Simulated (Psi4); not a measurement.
# C2H6S (dimethyl sulfide): B3LYP/6-31G(d) (spherical functions)

What is the vertical singlet–triplet gap of C2H6S (dimethyl sulfide) at B3LYP/6-31G* (spherical functions)? 

The results are computed with Psi4 1.11.

1 further run of the same task is left out (set aside as unsound or not needed).

**Experimental background.**

From NIST CCCBDB, for the gas: dipole moment 1.5 D.

The runs below are set against these values where they give the same quantity.

### 1 The system as given

C2H6S: 9 atoms, total charge 0, spin state singlet. SMILES: `CSC`. The shape is that of a PBE0-D4/def2-TZVP optimisation.

Bond lengths: C1–S2 1.795 Å, S2–C3 1.795 Å, C1–H4 1.092 Å, C1–H5 1.090 Å, C1–H6 1.092 Å, C3–H7 1.092 Å, C3–H8 1.090 Å, C3–H9 1.092 Å. Some angles: C1–S2–C3 99.4°, S2–C1–H4 111.2°, S2–C1–H5 107.2°, S2–C1–H6 111.2°, S2–C3–H7 111.2°, S2–C3–H8 107.2°, S2–C3–H9 111.2°, H4–C1–H5 108.7°, H4–C1–H6 109.7°, H5–C1–H6 108.7°.

### 2 Energy and gradient at B3LYP/6-31G(d) (spherical functions)

The input, job.dat:

```
memory 1600 MB

molecule molecule1 {
  0 1
  C     -0.89743094     1.97835428    -1.38422439
  S      1.56185864    -0.35035522    -1.57981104
  C      0.98757087    -2.00953476     1.32299726
  H     -2.76145679     1.09452937    -1.33546945
  H     -0.76477216     3.14828372    -3.07534030
  H     -0.65649086     3.18248777     0.27419926
  H     -0.89629710    -2.85121878     1.34265041
  H      2.38634615    -3.51734724     1.45017583
  H      1.20810191    -0.76307141     2.95269707
  units au
  symmetry c1
}

set reference rks
set puream true
set e_convergence 1e-09
set d_convergence 1e-08
set scf_type pk
set dft_radial_points 99
set dft_spherical_points 590

E, wfn = gradient('b3lyp/6-31G*', return_wfn=True)
oeprop(wfn, 'WIBERG_LOWDIN_INDICES', 'LOWDIN_CHARGES', 'MAYER_INDICES', title='B3LYP')
```

Command:

```console
$ psi4 job.dat job.out -n 1
```

job.out:

```text
[...]
  Running in c1 symmetry.
[...]
  Nuclear repulsion =  111.397065927313164
[...]
  Multiplicity = 1
[...]
  Nalpha       = 17
  Nbeta        = 17
[...]
    Number of basis functions: 58
[...]
   @RKS iter   1:  -477.77266112085010   -2.38514e-01   1.14180e-02 ADIIS/DIIS
[...]
   @RKS iter  11:  -478.00878590578202   -6.25278e-13   4.34865e-10 DIIS
[...]
    Orbital Energies [Eh]
    ---------------------
    Doubly Occupied:
       1A    -88.846384     2A    -10.197124     3A    -10.197097
       4A     -7.923204     5A     -5.887781     6A     -5.883888
       7A     -5.876683     8A     -0.800035     9A     -0.706183
      10A     -0.595394    11A     -0.442603    12A     -0.440520
      13A     -0.425989    14A     -0.408651    15A     -0.364191
      16A     -0.310562    17A     -0.215740
[...]
  @RKS Final Energy:  -478.00878590578202
   => Energetics <=
    Nuclear Repulsion Energy =            111.3970659273131645
    One-Electron Energy =                -877.4075813864965312
    Two-Electron Energy =                 319.3298963290006327
    DFT Exchange-Correlation Energy =     -31.3281667755992999
    Empirical Dispersion Energy =           0.0000000000000000
    VV10 Nonlocal Energy =                  0.0000000000000000
    Total Energy =                       -478.0087859057820197
[...]
 Multipole Moments:
 ------------------------------------------------------------------------------------
     Multipole            Electronic (a.u.)      Nuclear  (a.u.)        Total (a.u.)
 ------------------------------------------------------------------------------------
 L = 1.  Multiply by 2.5417464519 to convert [e a0] to [Debye]
 Dipole X            :          2.6405879           -3.1025308           -0.4619430
 Dipole Y            :         -0.5827714            0.6846892            0.1019178
 Dipole Z            :         -2.6970769            3.1688697            0.4717928
 Magnitude           :                                                    0.6681070
[...]
  -Total Gradient:
     Atom            X                  Y                   Z
    ------   -----------------  -----------------  -----------------
       1        0.005237893069    -0.005412524757     0.000147830025
       2       -0.010677193260     0.002348128403     0.010903479364
       3        0.000728166535     0.004080839841    -0.006292488839
       4        0.002555697348     0.000040270576    -0.000194393615
       5        0.000536433310    -0.001677033575     0.001470594485
       6        0.000649651277    -0.001836907937    -0.001634733837
       7        0.002002382138     0.001278149317    -0.001031325001
       8       -0.001108740725     0.001797654366    -0.000886866540
       9        0.000070201123    -0.000617360217    -0.002476471886
[...]
```

Run time: 14 s. Hardware: 1 thread of Intel Xeon Platinum 8488C (Sapphire Rapids), shared host; peak memory 1 GiB.

### 3 The triplet: the energy at UB3LYP/6-31G(d) (spherical functions)

The input, job.in:

```
memory 1.6 GB

molecule {
  0 3
  C     -0.474900     1.046900    -0.732500
  S      0.826500    -0.185400    -0.836000
  C      0.522600    -1.063400     0.700100
  H     -1.461300     0.579200    -0.706700
  H     -0.404700     1.666000    -1.627400
  H     -0.347400     1.684100     0.145100
  H     -0.474300    -1.508800     0.710500
  H      1.262800    -1.861300     0.767400
  H      0.639300    -0.403800     1.562500
  symmetry c1
  no_reorient
  no_com
}

set basis 6-31G*
set reference uks
set puream true
set e_convergence 1e-09
set d_convergence 1e-08
set scf_type pk
set dft_radial_points 99
set dft_spherical_points 590
set maxiter 200

energy_value = energy("b3lyp")
print_variables()
```

Command:

```console
$ psi4 -n 1 job.in job.out
```

job.out:

```text
[...]
  Running in c1 symmetry.
[...]
  Nuclear repulsion =  111.397065897572247
[...]
  Multiplicity = 3
[...]
  Nalpha       = 18
  Nbeta        = 16
[...]
    Number of basis functions: 58
[...]
   @UKS iter   1:  -477.53112742628053    3.01968e-03   1.25505e-02 DIIS/ADIIS
[...]
   @UKS iter  12:  -477.81153083276320   -2.84217e-13   1.61511e-09 DIIS
[...]
   @S^2 Observed:                2.003132351E+00
[...]
    Orbital Energies [Eh]
    ---------------------
    Alpha Occupied:
       1A    -88.914351     2A    -10.178751     3A    -10.178721
       4A     -7.981475     5A     -5.950807     6A     -5.940836
       7A     -5.938333     8A     -0.830949     9A     -0.711628
      10A     -0.620473    11A     -0.458395    12A     -0.443911
      13A     -0.436908    14A     -0.416223    15A     -0.372297
      16A     -0.338331    17A     -0.287291    18A     -0.029174
    Alpha Virtual:
      19A      0.066499    20A      0.092628    21A      0.128504
      22A      0.138431    23A      0.157997    24A      0.161400
      25A      0.178915    26A      0.347794    27A      0.353158
[...]
  @UKS Final Energy:  -477.81153083276320
   => Energetics <=
    Nuclear Repulsion Energy =            111.3970658975722472
    One-Electron Energy =                -876.5544595648650557
    Two-Electron Energy =                 318.6699741029373740
    DFT Exchange-Correlation Energy =     -31.3241112684077905
    Empirical Dispersion Energy =           0.0000000000000000
    VV10 Nonlocal Energy =                  0.0000000000000000
    Total Energy =                       -477.8115308327631965
[...]
 Multipole Moments:
 ------------------------------------------------------------------------------------
     Multipole            Electronic (a.u.)      Nuclear  (a.u.)        Total (a.u.)
 ------------------------------------------------------------------------------------
 L = 1.  Multiply by 2.5417464519 to convert [e a0] to [Debye]
 Dipole X            :        -24.5332963           24.0460091           -0.4872872
 Dipole Y            :          5.6065619           -5.4991030            0.1074589
 Dipole Z            :         24.5331511          -24.0354266            0.4977245
 Magnitude           :                                                    0.7047878
[...]
```

Run time: 18 s. Hardware: 1 thread of Intel Xeon Platinum 8488C (Sapphire Rapids), shared host; peak memory 1 GiB.

### 4 Outcome

At B3LYP/6-31G* (spherical functions):

| quantity | value |
| --- | --- |
| singlet: total energy | -478.00879 Eh |
| singlet: dipole moment | 1.70 D |
| singlet: HOMO energy | -5.87 eV |
| singlet: LUMO energy | 1.36 eV |
| singlet: HOMO–LUMO gap | 7.23 eV |
| singlet: largest force on an atom | 0.794 eV/Å |
| triplet: total energy | -477.81153 Eh |
| triplet: dipole moment | 1.79 D |
| triplet: HOMO energy (highest over α and β) | -0.79 eV |
| triplet: ⟨S²⟩ | 2.003 |
| vertical energy of the triplet above the singlet | 5.368 eV |

What this shows: At this shape the triplet lies 5.37 eV (518 kJ/mol) above the singlet. The largest force (singlet) is 0.79 eV/Å: the shape isn't a stationary point for this species at this level. At B3LYP/6-31G*: Experiment gives 1.50 D for the dipole moment (NIST CCCBDB), so the computed value is 0.20 D (13 %) too high.
